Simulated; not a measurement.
**CH2O: energy of protonation at one site from a Python script**

Wanted for CH2O: the energy of protonation at one site. SMILES: C=O.

All numbers are computed with an electronic-structure code, driven from Python. Level of theory: B3LYP/cc-pVDZ.

### Step 1. The structure

Bond lengths: C1–O2 1.192 Å, C1–H3 1.103 Å, C1–H4 1.103 Å. Angles: O2–C1–H3 122.8°, O2–C1–H4 122.8°, H3–C1–H4 114.4°.

The script holds or builds the structure itself.

### Step 2. Script

The input, run_pa.py:

```python
# -*- coding: utf-8 -*-
import dft as az
import numpy as np

geometry_ang = [
    ("C", (0.00424, -1e-05, -0.0023)),
    ("O", (0.69206, 0.54547, 0.80385)),
    ("H", (-0.54567, 0.54659, -0.78689)),
    ("H", (-0.15063, -1.09205, -0.01466)),
]
molecule = az.Crystal.molecule()
for symbol, xyz in geometry_ang:
    molecule = molecule.atom(symbol, xyz)

calc = (
    molecule.calculation()
    .basis(gaussian="cc-pVDZ")
    .functional("b3lyp")
)
symbols = [site.symbol for site in molecule.cartesian_sites]
start = np.array([site.position_ang for site in molecule.cartesian_sites], dtype=float)
data = calc.relax(force_tolerance=0.01).run().report
end = np.array(data["positions_ang"])

away = sum((end[1] - end[j]) / np.linalg.norm(end[1] - end[j]) for j in [0]) + np.array([0.15, 0.1, -0.2])
proton = end[1] + 1.0 * away / np.linalg.norm(away)
acid = az.Crystal.molecule()
for symbol, place in zip(symbols, end):
    acid = acid.atom(symbol, place.tolist())
acid = acid.atom("H", proton.tolist())
protonated = (
    acid.calculation()
    .basis(gaussian="cc-pVDZ")
    .functional("b3lyp")
    .charge(1)
    .relax(force_tolerance=0.01, max_steps=80)
)
after = protonated.run().report
xyz = np.array(after["positions_ang"])
reach = np.linalg.norm(xyz[:-1] - xyz[-1], axis=1)
print(f"base {data['free_energy_ev']:.5f} eV, protonated {after['free_energy_ev']:.5f} eV")
print(f"the proton ends {reach.min():.3f} A from {symbols[reach.argmin()]}{reach.argmin()}")
print(f"electronic proton affinity {23.060548 * (data['free_energy_ev'] - after['free_energy_ev']):.1f} kcal/mol")
```

### Step 3. What the engine is handed

The package turns the script's settings into the engine's input (first run):

```yaml
crystal:
  periodic: [false, false, false]
  atoms:
    - { symbol: C, position_ang: [0.00424, -1.0e-05, -0.0023] }
    - { symbol: O, position_ang: [0.69206, 0.54547, 0.80385] }
    - { symbol: H, position_ang: [-0.54567, 0.54659, -0.78689] }
    - { symbol: H, position_ang: [-0.15063, -1.09205, -0.01466] }
basis:
  gaussian:
    orbitals: cc-pVDZ
hamiltonian:
  xc: b3lyp
relax:
  f_tol: 0.01
```

### Step 4. The run

Run with:

```console
python run_pa.py
```

**Question.** What results will this script give? Wanted: electronic proton affinity; moves of the relaxation of run 1; energy gained in run 1; last largest force component of run 1; moves of the relaxation of run 2; energy gained in run 2; last largest force component of run 2.

The runs gave:

| quantity | value |
| --- | --- |
| electronic proton affinity | 179.5 kcal/mol |
| runs compared | 2 |
| moves of the relaxation of run 1 | 4 |
| energy gained in run 1 | 0.018 eV |
| last largest force component of run 1 | 0.0008 eV/Å |
| moves of the relaxation of run 2 | 9 |
| energy gained in run 2 | 1.045 eV |
| last largest force component of run 2 | 0.0052 eV/Å |

**Reading.** The relaxed geometry gives a rotational constant B of 38684 MHz for the commonest isotopes; measured is 38836.5 MHz (293 K; “Spectroscopy of formaldehyde in the 30140-30790cm^-1 range”, 2008, arxiv:0804.0207), a miss of -0.4 %. Ground-state constants hold zero-point motion. Run 1: The relaxation took 4 moves; the largest shift is 0.019 Å. Run 2: After 9 moves the largest shift is 0.444 Å, of atom 5 (H). What to keep in mind:
- The proton is put on one chosen atom, which needn't be the most basic site, so the molecule's proton affinity can be higher; the ends are stationary points, not checked by frequencies, and zero-point and thermal terms count only where printed.
- b3lyp holds the VWN-RPA fit, as in Gaussian; the form of ORCA and Turbomole is b3lyp5.

**Sources of the measured values.**

Formaldehyde is a planar molecule in its electronic ground state, X̃ ¹A₁. The ground-state rotational constants from earlier work, based on microwave frequencies and combination differences, are A″ = 281970.572 ± 0.024 MHz, B″ = 38836.0455 ± 0.0013 MHz and C″ = 34002.2034 ± 0.0012 MHz, as quoted in [1]. A fit to the Doppler-limited ultraviolet 2₀¹4₀³ band of the vapour at 293 K and 50 Pa gives 281970.85 ± 0.27, 38836.53 ± 0.27 and 34002.67 ± 0.16 MHz [1]. The two sets differ by less than 0.5 MHz, though for C″ this is about three times the fit uncertainty; the earlier set is the more precise. All these constants include zero-point motion. Those of the equilibrium structure are higher, by roughly 1 % for A and less for B and C.

The near-ultraviolet absorption leads to the Ã ¹A₂ state, which is pyramidal at equilibrium. Laser absorption at 293 K places the origin of the 2₀¹4₀³ band at 30340.08 cm⁻¹ and that of the 2₀²4₀¹ band at 919120592 ± 48 MHz, where the uncertainty is that of the fit only and the absolute accuracy is about 600 MHz [1]. Both upper levels carry quanta of C=O stretching and out-of-plane bending, so neither origin is a vertical or a 0–0 excitation energy. The upper-state constants A′, B′ and C′ are 246402.8 ± 4.0, 33158.0 ± 1.9 and 30268.8 ± 2.3 MHz for the level 2¹4³, and 259111.6 ± 4.3, 32952.3 ± 3.3 and 29764.4 ± 3.9 MHz for 2²4¹ [1]. Data at the high-wavenumber end were excluded from the 2₀¹4₀³ fit because line positions there were strongly perturbed [1].

Dual-comb spectroscopy of the vapour, at a resolution of 50 GHz, identified individual rovibronic transitions at 873.8, 874.6 and 875.4 THz (each ± 0.1 THz) in the 4₀³ band, and at 884.5 ± 0.2, 885.3 ± 0.2 and 886.2 ± 0.1 THz in the 2₀¹4₀¹ band [2]. These are not band maxima.

Photoionization of the gas, made by pyrolysis of paraformaldehyde, gives an appearance energy of 10.88 ± 0.04 eV for H₂CO⁺, from a linear extrapolation at threshold [3]. The source finds it in excellent agreement with the literature ionization energy [3].

The vibrational frequencies come from molecules in cold solids. In an argon matrix at 11 K, formaldehyde from irradiated methanol ice has its C=O stretch at 1742.1 cm⁻¹ and its CH₂ scissoring mode at 1499.1 cm⁻¹ [5]. Formaldehyde ice at 15 K absorbs near 1727 cm⁻¹ and at 1499 and 1253 cm⁻¹ [4]; the last band is probably the CH₂ rock. Formaldehyde formed from OCS and hydrogen atoms on amorphous water ice at 10 K has bands at 1720 and 1500 cm⁻¹ [6]. The C=O stretch is thus 15 to 22 cm⁻¹ lower in the ices than in argon, presumably through stronger intermolecular interactions, while the scissoring mode hardly moves. For the C=O stretch, the argon value is the closest of these to the free molecule. Harmonic frequencies for both modes lie higher than the observed fundamentals, by roughly 30 cm⁻¹, because of anharmonicity.

Sources

[1] "Spectroscopy of formaldehyde in the 30140-30790cm^-1 range" (2008, arXiv:0804.0207)
[2] "Broadband near-ultraviolet dual comb spectroscopy" (2023, arXiv:2312.07038)
[3] "Experimental Characterization of the Isomer-Selective Generation of the Astrochemically Relevant Hydroxymethylene Radical Cation (HCOH•+/DCOH•+)" (2024, doi:10.1021/acs.jpclett.4c02374)
[4] "H-atom addition and abstraction reactions in mixed CO, H2CO and CH3OH ices: an extended view on complex organic molecule formation" (2016, arXiv:1606.01049)
[5] "VIZSLA -- Versatile Ice Zigzag Sublimation Setup for Laboratory Astrochemistry" (2021, arXiv:2107.00445)
[6] "Successive H-atom addition to solid OCS on compact amorphous solid water" (2021, arXiv:2109.02296)

“Spectroscopy of formaldehyde in the 30140-30790cm^-1 range”, 2008, arxiv:0804.0207 reports, for the gas of CH2O at 293 K: rotational constant 38836.5 ± 0.27 MHz.

Run times: 3 timed runs behind this (inputs of 4 to 5 atoms) took 4.6 to 14 s of wall time each, on one thread of Arm Neoverse V1. The hosts were shared, and the program was a development build.
